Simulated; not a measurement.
# B₂H (doublet): one geometry, many settings at distance B1–H3 = 4.052 Å

What do other methods and options give for B₂H (doublet) at this geometry, and how long do they take?

Program: an electronic-structure code, Gaussian basis. Level of theory: the settings change from run to run. These are calculated values, not measurements.

22 further runs of the same task are left out: 1 for a known fault of the program, 14 that didn't finish, 7 set aside as unsound or not needed.

## 1. The system

The geometry derives from a PBE0/def2-TZVP stationary point (not a proven minimum). One bond is set to the value named and the two fragments are kept rigid.

3 atoms, charge 0, spin multiplicity 2.

Atoms are counted from 1 here; the program's logs count them from 0.

Bond lengths: B1–B2 1.523 Å.

## 2. HF/def2-mTZVP

Input file in.yaml:

```yaml
crystal:
  periodic: [false, false, false]
  atoms:
    - {symbol: B, position_ang: [0.000000, 0.000000, -0.843096]}
    - {symbol: B, position_ang: [0.000000, 0.000000, -2.365808]}
    - {symbol: H, position_ang: [0.000000, 0.000000, 3.208904]}
basis:
  gaussian: {orbitals: def2-mTZVP, point_charges: [{charge: -1.00, position_ang: [2.898, 0.697, -0.519]}]}
magnetization: {spin_polarized: true, initial_magnetization: 1}
hamiltonian: {xc: hf}
accuracy: high
scf: {lower_state_search: full}
output: {orbitals: {seedname: orbitals}}
```

Started as:

```sh
$ dft run in.yaml --threads 1 --pin off --events-out ev --progress --plain --max-ram 2393MiB
```

The log of the run:

```text
Functional definition: HF
  name "HF"
  cite "Fock, Z. Phys. 61, 126 (1930) doi:10.1007/BF01340294"
  parent pbe
  exchange = exact_x
  correlation = 0
752 factors; integrals over basis functions are off by at most 3.5e-9 eV
mean field evaluation 1: about -1342.3999 eV, gradient 1.2e1 eV
mean field evaluation 2: about -1342.4024 eV, gradient 1.2e1 eV
mean field evaluation 4: about -1344.5853 eV, gradient 7.0e0 eV
mean field evaluation 8: about -1346.0800 eV, gradient 1.6e0 eV
mean field evaluation 16: about -1350.9035 eV, gradient 4.5e0 eV
mean field evaluation 32: about -1349.4885 eV, gradient 3.1e0 eV
mean field evaluation 64: about -1351.0503 eV, gradient 1.6e-1 eV
mean field evaluation 96: about -1350.9573 eV, gradient 2.0e-1 eV
mean field evaluation 128: about -1350.1249 eV, gradient 4.8e0 eV
mean field evaluation 160: about -1338.1311 eV, gradient 7.4e0 eV
mean field evaluation 192: about -1351.0133 eV, gradient 4.8e-1 eV
mean field evaluation 224: about -1351.3817 eV, gradient 2.6e-6 eV
mean field evaluation 256: about -1349.1961 eV, gradient 6.1e0 eV
mean field evaluation 288: about -1350.3204 eV, gradient 8.6e-1 eV
mean field evaluation 320: about -1350.4136 eV, gradient 9.8e-1 eV
mean field evaluation 352: about -1349.7986 eV, gradient 1.3e0 eV
mean field evaluation 384: about -1349.8544 eV, gradient 6.1e-1 eV
mean field evaluation 416: about -1349.5819 eV, gradient 1.4e0 eV
mean field evaluation 448: about -1350.9293 eV, gradient 3.5e-1 eV
mean field evaluation 480: about -1351.0508 eV, gradient 1.2e0 eV
mean field evaluation 512: about -1347.8423 eV, gradient 1.3e1 eV
mean field evaluation 544: about -1350.2470 eV, gradient 9.2e-1 eV
mean field evaluation 576: about -1350.4427 eV, gradient 4.2e0 eV
mean field evaluation 608: about -1350.6772 eV, gradient 1.4e0 eV
mean field evaluation 640: about -1344.5892 eV, gradient 7.0e0 eV
mean field evaluation 672: about -1343.3177 eV, gradient 1.1e1 eV
mean field evaluation 704: about -1348.7031 eV, gradient 4.6e0 eV
mean field evaluation 736: about -1351.0468 eV, gradient 2.1e-1 eV
mean field evaluation 768: about -1350.0333 eV, gradient 5.2e-1 eV
mean field evaluation 800: about -1349.4344 eV, gradient 7.0e0 eV
mean field -1351.38167712 eV, -49.6623606346 hartree, gradient 4.0e-8 eV, S^2 2.652620; 14 other end points of the search recorded, 0 dependent functions left out
reference -1351.38167712 eV, -49.6623606346 hartree; 6, 5 occupied and 35, 36 virtual orbitals, 752 factors
Total energy: -1351.38167712 eV, -49.6623606346 hartree
```

It took 2.2 s on 1 thread of Arm Neoverse V1, shared host.

From the report: ⟨S²⟩ of the determinant 2.653 (pure doublet: 0.75). The determinant is far from a pure spin state, so its energy mixes those of several spin states (harmless only where they are near-degenerate, as at dissociation).

## 3. MP2 on UHF/6-31G

Input file in.yaml:

```yaml
crystal:
  periodic: [false, false, false]
  atoms:
    - {symbol: B, position_ang: [0.000000, 0.000000, -0.843096]}
    - {symbol: B, position_ang: [0.000000, 0.000000, -2.365808]}
    - {symbol: H, position_ang: [0.000000, 0.000000, 3.208904]}
basis:
  gaussian: {orbitals: 6-31G}
magnetization: {spin_polarized: true, initial_magnetization: 1}
correlation: {method: mp2, electrons: outside_noble_gas}
```

Same command.

The log of the run:

```text
Functional definition: HF
  name "HF"
  cite "Fock, Z. Phys. 61, 126 (1930) doi:10.1007/BF01340294"
  parent pbe
  exchange = exact_x
  correlation = 0
284 factors; integrals over basis functions are off by at most 2.3e-4 eV
mean field evaluation 1: about -1338.8914 eV, gradient 1.2e1 eV
mean field evaluation 2: about -1338.8933 eV, gradient 1.2e1 eV
mean field evaluation 4: about -1347.8909 eV, gradient 6.6e0 eV
mean field evaluation 8: about -1348.4101 eV, gradient 5.5e-1 eV
mean field evaluation 16: about -1350.2688 eV, gradient 4.5e-2 eV
mean field evaluation 32: about -1348.3996 eV, gradient 2.3e-3 eV
mean field evaluation 64: about -1348.2793 eV, gradient 3.8e-3 eV
mean field evaluation 96: about -1349.9703 eV, gradient 1.5e-6 eV
mean field evaluation 128: about -1348.7208 eV, gradient 3.1e0 eV
mean field evaluation 160: about -1349.4304 eV, gradient 6.7e-1 eV
mean field evaluation 192: about -1347.0320 eV, gradient 3.5e-1 eV
mean field evaluation 224: about -1348.2749 eV, gradient 1.5e-6 eV
mean field evaluation 256: about -1348.3153 eV, gradient 2.7e0 eV
mean field -1350.26878208 eV, -49.6214624962 hartree, gradient 1.6e-6 eV, S^2 2.666195; 20 other end points of the search recorded, 0 dependent functions left out
2 core orbitals not correlated: weight in the atoms' cores, before any rotation towards them, 1.000 or more for the frozen orbitals, at most 0.000 for the correlated occupied ones
reference -1350.26878208 eV, -49.6214624962 hartree; 4, 3 occupied and 14, 15 virtual orbitals, 284 factors
second order -1.38396996 eV of doubles, -0.00000000 eV of singles
Total energy: -1351.65275203 eV, -49.6723224541 hartree
```

Run time: 0.45 s. Hardware: 1 thread of Arm Neoverse V1, shared host.

From the report: ⟨S²⟩ of the determinant 2.666 (pure doublet: 0.75). The determinant is far from a pure spin state, so its energy mixes those of several spin states (harmless only where they are near-degenerate, as at dissociation).

## 4. NEVPT2(1,10)/6-31G*

Input file in.yaml:

```yaml
crystal:
  periodic: [false, false, false]
  atoms:
    - {symbol: B, position_ang: [0.000000, 0.000000, -0.843096]}
    - {symbol: B, position_ang: [0.000000, 0.000000, -2.365808]}
    - {symbol: H, position_ang: [0.000000, 0.000000, 3.208904]}
basis:
  gaussian: {orbitals: "6-31G*"}
magnetization: {spin_polarized: false, initial_magnetization: 1}
correlation: {method: sc_nevpt2, electrons: valence, active_space: {window: {electrons: 1, orbitals: 10}}}
```

The command is unchanged.

The log of the run:

```text
Functional definition: HF
  name "HF"
  cite "Fock, Z. Phys. 61, 126 (1930) doi:10.1007/BF01340294"
  parent pbe
  exchange = exact_x
  correlation = 0
312 factors; integrals over basis functions are off by at most 1.5e-3 eV
mean field evaluation 1: about -1339.2624 eV, gradient 1.7e1 eV
mean field evaluation 2: about -1339.2635 eV, gradient 1.7e1 eV
mean field evaluation 4: about -1346.7509 eV, gradient 8.5e0 eV
mean field evaluation 8: about -1347.3709 eV, gradient 1.3e0 eV
mean field evaluation 16: about -1347.4315 eV, gradient 8.0e-1 eV
mean field evaluation 32: about -1344.1777 eV, gradient 1.9e-1 eV
mean field evaluation 64: about -1343.0224 eV, gradient 1.1e1 eV
mean field evaluation 96: about -1347.5193 eV, gradient 3.7e-1 eV
mean field evaluation 128: about -1347.3800 eV, gradient 2.6e-4 eV
mean field evaluation 160: about -1347.5228 eV, gradient 3.2e-6 eV
mean field -1347.52278493 eV, -49.5205489624 hartree, gradient 3.2e-6 eV, S^2 0.750000; 12 other end points of the search recorded, 0 dependent functions left out
reference -1347.38004417 eV, -49.5153033361 hartree; 6, 5 occupied and 26, 27 virtual orbitals, 312 factors
state -1347.52278493 eV, -49.5205489624 hartree
state -1347.52278493 eV, -49.5205489624 hartree; corrected -1350.29549601 eV, -49.6224442153 hartree
state -1344.17805251 eV, -49.3976323130 hartree
state -1344.17805251 eV, -49.3976323130 hartree; corrected -1348.60691389 eV, -49.5603899668 hartree
state -1347.52278493 eV, -49.5205489624 hartree; corrected -1350.29549601 eV, -49.6224442153 hartree
WARN: 9 active orbitals are nearly empty or full. The corrections depend on them more than the energy does, and are more stable in an active space without them
Total energy: -1350.29549601 eV, -49.6224442153 hartree
```

It took 2.1 s on 1 thread of Arm Neoverse V1, shared host.

From the report: 10 determinants; active occupations 1.00, 0.00, 0.00, 0.00, 0.00, 0.00, 0.00, 0.00, 0.00, 0.00. The report marks this result as in doubt.

## 5. CCSD on ROHF/6-31G

Edit in.yaml of step 4 so:

```diff
@@ -7,4 +7,4 @@
 basis:
-  gaussian: {orbitals: "6-31G*"}
+  gaussian: {orbitals: 6-31G}
 magnetization: {spin_polarized: false, initial_magnetization: 1}
-correlation: {method: sc_nevpt2, electrons: valence, active_space: {window: {electrons: 1, orbitals: 10}}}
+correlation: {method: ccsd, electrons: outside_noble_gas}
```

Same command.

The log of the run:

```text
Functional definition: HF
  name "HF"
  cite "Fock, Z. Phys. 61, 126 (1930) doi:10.1007/BF01340294"
  parent pbe
  exchange = exact_x
  correlation = 0
284 factors; integrals over basis functions are off by at most 2.3e-4 eV
mean field evaluation 1: about -1338.8505 eV, gradient 1.7e1 eV
mean field evaluation 2: about -1338.8520 eV, gradient 1.7e1 eV
mean field evaluation 4: about -1346.5360 eV, gradient 7.5e0 eV
mean field evaluation 8: about -1347.0247 eV, gradient 8.9e-1 eV
mean field evaluation 16: about -1347.0575 eV, gradient 4.4e-1 eV
mean field evaluation 32: about -1346.8446 eV, gradient 4.8e0 eV
mean field evaluation 64: about -1347.0333 eV, gradient 1.5e-1 eV
mean field evaluation 96: about -1346.8403 eV, gradient 8.3e-6 eV
mean field evaluation 128: about -1347.0291 eV, gradient 7.2e-4 eV
mean field evaluation 160: about -1347.0291 eV, gradient 2.8e-4 eV
mean field evaluation 192: about -1347.0857 eV, gradient 3.2e-2 eV
mean field evaluation 224: about -1346.8401 eV, gradient 1.7e-1 eV
mean field evaluation 256: about -1341.8512 eV, gradient 5.4e-3 eV
mean field evaluation 288: about -1340.3630 eV, gradient 3.6e0 eV
mean field evaluation 320: about -1338.0430 eV, gradient 1.7e0 eV
mean field evaluation 352: about -1338.0133 eV, gradient 1.5e-1 eV
mean field evaluation 384: about -1337.4356 eV, gradient 5.5e0 eV
mean field evaluation 416: about -1337.7861 eV, gradient 9.8e-3 eV
mean field evaluation 448: about -1337.5918 eV, gradient 1.3e1 eV
mean field evaluation 480: about -1347.0471 eV, gradient 1.1e-1 eV
mean field -1347.08575175 eV, -49.5044882894 hartree, gradient 1.4e-6 eV, S^2 0.750000; 13 other end points of the search recorded, 0 dependent functions left out
mean field evaluation 512: about -1348.1908 eV, gradient 4.2e0 eV
mean field evaluation 544: about -1350.2688 eV, gradient 1.8e-6 eV
mean field evaluation 576: about -1349.9775 eV, gradient 6.5e-2 eV
mean field evaluation 608: about -1348.4821 eV, gradient 6.5e-1 eV
mean field evaluation 640: about -1350.2637 eV, gradient 1.8e-6 eV
mean field evaluation 672: about -1348.5837 eV, gradient 6.4e-1 eV
mean field evaluation 704: about -1348.2749 eV, gradient 4.0e-2 eV
mean field evaluation 736: about -1350.2637 eV, gradient 2.0e-6 eV
mean field evaluation 768: about -1347.0291 eV, gradient 1.0e-4 eV
determinant -1347.08575175 eV, -49.5044882894 hartree, with singles and doubles -1351.45181862 eV, -49.6649382874 hartree
determinant -1347.02909602 eV, -49.5024062297 hartree, with singles and doubles -1351.54609073 eV, -49.6684027233 hartree
determinant -1347.02909602 eV, -49.5024062297 hartree, with singles and doubles -1351.54608814 eV, -49.6684026283 hartree
determinant -1346.84031399 eV, -49.4954686179 hartree, with singles and doubles -1349.76954387 eV, -49.6031158307 hartree
determinant -1343.77843444 eV, -49.3829466199 hartree, with singles and doubles -1349.86239772 eV, -49.6065281466 hartree
determinant -1343.67042927 eV, -49.3789775031 hartree, with singles and doubles -1349.63363183 eV, -49.5981211553 hartree
determinant -1347.08575175 eV, -49.5044882894 hartree, with singles and doubles -1351.46637773 eV, -49.6654733247 hartree
determinant -1347.02909602 eV, -49.5024062297 hartree, with singles and doubles -1351.54875021 eV, -49.6685004574 hartree
determinant -1347.02909602 eV, -49.5024062297 hartree, with singles and doubles -1351.54874724 eV, -49.6685003485 hartree
mean field evaluation 800: about -1347.0291 eV, gradient 3.7e-6 eV
unrestricted determinant -1350.26878208 eV, -49.6214624962 hartree, S^2 2.6662
2 core orbitals not correlated: weight in the atoms' cores, before any rotation towards them, 1.000 or more for the frozen orbitals, at most 0.000 for the correlated occupied ones
reference -1347.02909602 eV, -49.5024062297 hartree; 4, 3 occupied and 14, 15 virtual orbitals, 284 factors
second order -3.46261350 eV of doubles, -0.00002568 eV of singles
cycle   1  -3.77828648 eV  change   -5.0e-1 eV  update   1.2e-1
cycle   2  -4.26530374 eV  change   -4.9e-1 eV  update   6.8e-2
cycle   3  -4.43842377 eV  change   -1.7e-1 eV  update   3.4e-2
cycle   4  -4.51040350 eV  change   -7.2e-2 eV  update   1.5e-2
cycle   5  -4.51699456 eV  change   -6.6e-3 eV  update   5.1e-3
cycle   6  -4.51735672 eV  change   -3.6e-4 eV  update   2.5e-3
cycle   7  -4.51995704 eV  change   -2.6e-3 eV  update   1.7e-3
cycle   8  -4.51844354 eV  change    1.5e-3 eV  update   1.2e-3
cycle   9  -4.52020948 eV  change   -1.8e-3 eV  update   6.6e-4
cycle  10  -4.51970926 eV  change    5.0e-4 eV  update   3.7e-4
cycle  11  -4.51974223 eV  change   -3.3e-5 eV  update   2.0e-4
cycle  12  -4.51964667 eV  change    9.6e-5 eV  update   1.1e-4
cycle  13  -4.51974165 eV  change   -9.5e-5 eV  update   7.5e-5
cycle  14  -4.51966545 eV  change    7.6e-5 eV  update   4.9e-5
cycle  15  -4.51963417 eV  change    3.1e-5 eV  update   2.5e-5
cycle  16  -4.51964965 eV  change   -1.5e-5 eV  update   2.0e-5
cycle  17  -4.51966239 eV  change   -1.3e-5 eV  update   1.7e-5
cycle  18  -4.51967708 eV  change   -1.5e-5 eV  update   1.3e-5
cycle  19  -4.51965352 eV  change    2.4e-5 eV  update   7.2e-6
cycle  20  -4.51965014 eV  change    3.4e-6 eV  update   2.3e-6
WARN: in the space of 8 natural orbitals, full CI finds another state of this spin 0.559 eV below this run's state, or below the method's energy where it doesn't find this run's state
WARN: the results are in doubt because among natural orbitals full CI differs from the method by -0.151 eV
Total energy: -1351.54874616 eV, -49.6685003089 hartree
In doubt: among natural orbitals full CI differs from the method by -0.151 eV
```

Wall time 1.7 s (1 thread of Arm Neoverse V1, shared host).

From the report: correlation -4.5197 eV; T1 0.037; largest double amplitude 0.38. Mind the lines of doubt at the end of the log.

## 6. HF/6-31++G**

Input file in.yaml:

```yaml
crystal:
  periodic: [false, false, false]
  atoms:
    - {symbol: B, position_ang: [0.000000, 0.000000, -0.843096]}
    - {symbol: B, position_ang: [0.000000, 0.000000, -2.365808]}
    - {symbol: H, position_ang: [0.000000, 0.000000, 3.208904]}
basis:
  gaussian: {orbitals: "6-31++G**"}
magnetization: {spin_polarized: true, initial_magnetization: 1}
hamiltonian: {xc: hf}
output: {orbitals: {seedname: orbitals}}
```

The command is unchanged.

The log of the run:

```text
Functional definition: HF
  name "HF"
  cite "Fock, Z. Phys. 61, 126 (1930) doi:10.1007/BF01340294"
  parent pbe
  exchange = exact_x
  correlation = 0
500 factors; their error is unknown
mean field evaluation 1: about -1340.9067 eV, gradient 1.2e1 eV
mean field evaluation 2: about -1334.2256 eV, gradient 2.1e1 eV
mean field evaluation 4: about -1344.2282 eV, gradient 3.9e0 eV
mean field evaluation 8: about -1344.8347 eV, gradient 1.8e0 eV
mean field evaluation 16: about -1349.0099 eV, gradient 2.7e-1 eV
mean field evaluation 32: about -1350.4501 eV, gradient 5.2e-2 eV
mean field evaluation 64: about -1350.7359 eV, gradient 1.1e-5 eV
mean field evaluation 96: about -1350.5203 eV, gradient 6.4e-1 eV
mean field evaluation 128: about -1350.7293 eV, gradient 2.2e-2 eV
mean field evaluation 160: about -1350.7199 eV, gradient 1.3e-1 eV
mean field evaluation 192: about -1348.9474 eV, gradient 7.4e-1 eV
mean field evaluation 224: about -1344.2282 eV, gradient 3.9e0 eV
mean field evaluation 256: about -1349.1107 eV, gradient 2.8e0 eV
mean field evaluation 288: about -1349.6266 eV, gradient 5.2e-1 eV
mean field -1350.73589037 eV, -49.6386284095 hartree, gradient 1.1e-5 eV, S^2 2.666828; 12 other end points of the search recorded, 0 dependent functions left out
reference -1350.73589037 eV, -49.6386284095 hartree; 6, 5 occupied and 38, 39 virtual orbitals, 500 factors
Total energy: -1350.73589037 eV, -49.6386284095 hartree
```

Run time: 1 s. Hardware: 1 thread of Arm Neoverse V1, shared host.

From the report: ⟨S²⟩ of the determinant 2.667 (pure doublet: 0.75). The determinant is far from a pure spin state, so its energy mixes those of several spin states (harmless only where they are near-degenerate, as at dissociation).

## 7. HF/6-31G

Input file in.yaml:

```yaml
crystal:
  periodic: [false, false, false]
  atoms:
    - {symbol: B, position_ang: [0.000000, 0.000000, -0.843096]}
    - {symbol: B, position_ang: [0.000000, 0.000000, -2.365808]}
    - {symbol: H, position_ang: [0.000000, 0.000000, 3.208904]}
basis:
  gaussian: {orbitals: 6-31G, point_charges: [{charge: 0.50, position_ang: [4.986, -0.993, -0.832]}]}
magnetization: {spin_polarized: false, initial_magnetization: 1}
hamiltonian: {xc: hf}
accuracy: high
output: {forces: true, orbitals: {seedname: orbitals}}
```

Same command.

The log of the run:

```text
Functional definition: HF
  name "HF"
  cite "Fock, Z. Phys. 61, 126 (1930) doi:10.1007/BF01340294"
  parent pbe
  exchange = exact_x
  correlation = 0
455 factors; integrals over basis functions are off by at most 2.0e-9 eV
mean field evaluation 1: about -1338.5948 eV, gradient 1.7e1 eV
mean field evaluation 2: about -1338.5963 eV, gradient 1.7e1 eV
mean field evaluation 4: about -1346.5727 eV, gradient 7.6e0 eV
mean field evaluation 8: about -1347.1035 eV, gradient 9.5e-1 eV
mean field evaluation 16: about -1347.2362 eV, gradient 1.3e-2 eV
mean field evaluation 32: about -1347.1339 eV, gradient 5.2e-1 eV
mean field evaluation 64: about -1346.9005 eV, gradient 6.0e-1 eV
mean field evaluation 96: about -1346.9715 eV, gradient 1.5e0 eV
mean field evaluation 128: about -1346.9530 eV, gradient 1.6e0 eV
mean field evaluation 160: about -1346.9096 eV, gradient 4.8e0 eV
mean field -1347.23222467 eV, -49.5098710697 hartree, gradient 2.2e-8 eV, S^2 0.750000; 3 other end points of the search recorded, 0 dependent functions left out
the calculation of the forces begins
reference -1347.23222467 eV, -49.5098710697 hartree; 6, 5 occupied and 14, 15 virtual orbitals, 455 factors
Total energy: -1347.23222467 eV, -49.5098710697 hartree
Atom 0 at     0.000000     0.000000    -0.843096 Å, force     0.037964    -0.007561     5.679375 eV/Å
Atom 1 at     0.000000     0.000000    -2.365808 Å, force     0.018240    -0.003633    -5.673464 eV/Å
Atom 2 at     0.000000     0.000000     3.208904 Å, force    -0.000282     0.000056     0.000013 eV/Å
Dipole moment:    -0.562679     0.112062    -0.018133 e Å
```

Wall time 0.3 s (1 thread of Arm Neoverse V1, shared host).

(Continued in part 2 of 2.)
